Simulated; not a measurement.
CeN (rock salt, space group No. 225), plane-wave PAW PBEsol, all energies at zero smearing, with the estimated change up to a 700 eV cutoff added, with one set of potentials and settings (totals compare only within such a set). Cell of 2 atoms (1 Ce, 1 N): -6866.432 eV.

| element | reference phase | E (eV/atom) |
|---|---|---|
| Ce | Fm-3m, 1 atoms in the cell | -6484.8501 |
| N | P2_13, 8 atoms in the cell | -378.4882 |

Formation energy per atom, worked out: (-6866.432 − 1×(-6484.8501) − 1×(-378.4882))/2 = -1.547 eV/atom (-149 kJ per mol of atoms), at 0 K, without zero-point energy or fitted corrections.

Measured, for comparison: ΔH_f (eV/atom) -1.69 [room temperature; 298 K; as given in Amanda Wang, Ryan Kingsbury, Matthew McDermott et al., Scientific Reports (2021), doi:10.1038/s41598-021-94550-5] against -1.55. The calculation is for a static lattice.

The first step of the workflow began from a Materials Project structure, measured or hypothetical; the Crystallography Open Database files this formula in space group No. 225, but the cells were not matched. Its standing as an ambient phase is unchecked. The cell was relaxed with PBEsol under the symmetry of its start; whether a distortion lowers the energy is not shown. The workflow began spin-polarised and lost its moments. The 4f shell is in the valence. No Hubbard U is applied. The references are the lowest solids computed at this level, not always the standard phases (solids in place of the gases). Spin–orbit coupling is left out wherever it is not named.

Potentials: the later of the program's two PAW sets.
